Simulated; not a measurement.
System: zinc-blende AlP. Method: r²SCAN50 (plane waves, PAW).

Run with plane-wave cutoff 520 eV, 8×8×8 k mesh, Fermi–Dirac smearing 0.01 eV, scalar-relativistic PAW data made under PBE.

Energies at three volumes about the minimum:

```csv
V (Å³/atom),E − E_lowest (meV/atom)
19.616,5.06
20.119,0.00
20.565,2.18
```

**Question.** Fit a parabola by hand: where is the minimum, what lattice constant follows, and what is the bulk modulus?

**Answer.** Slopes: (0.00 − 5.06)/(20.119 − 19.616) = -10.060 and (2.18 − 0.00)/(20.565 − 20.119) = 4.888 meV/Å³. Curvature E″ = 2 × (4.888 − (-10.060))/(20.565 − 19.616) = 31.503 meV/Å⁶. From the middle of the first interval, the slope vanishes at V0 = 19.8675 − (-10.060)/31.503 = 20.187 Å³/atom. B = V0 E″ = 20.187 × 31.503 meV/Å³ × 0.1602 GPa per meV/Å³ = 102 GPa. With 8 atoms in the cube, a = (8 × 20.187)^(1/3) = 5.446 Å. The full Birch–Murnaghan fit to all volumes gives V0 = 20.178 Å³/atom and B0 = 99.7 GPa.

Measured, for comparison: lattice constant a 5.451 Å (static lattice: zero-point anharmonic expansion removed; as tabulated in Mejia-Rodriguez and Trickey (2018), arXiv:1807.09216).
